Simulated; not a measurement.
### Question
Pd (fcc (Cu type), Fm-3m) is relaxed with PBE in a plane-wave PAW code. What lattice parameters of the conventional cell result?

### Answer
a = 3.942 Å.

Measured, for comparison: a (Å) 3.876 [static lattice; 0 K; as given in Daniel Mejia-Rodriguez, S. B. Trickey, Physical review. B. (2018), arXiv:1807.09216] against 3.942. The calculation is for a static lattice.

Symmetry was held in the PBE relaxation. No spin polarisation was allowed.

Potentials: the later of the program's two PAW sets.
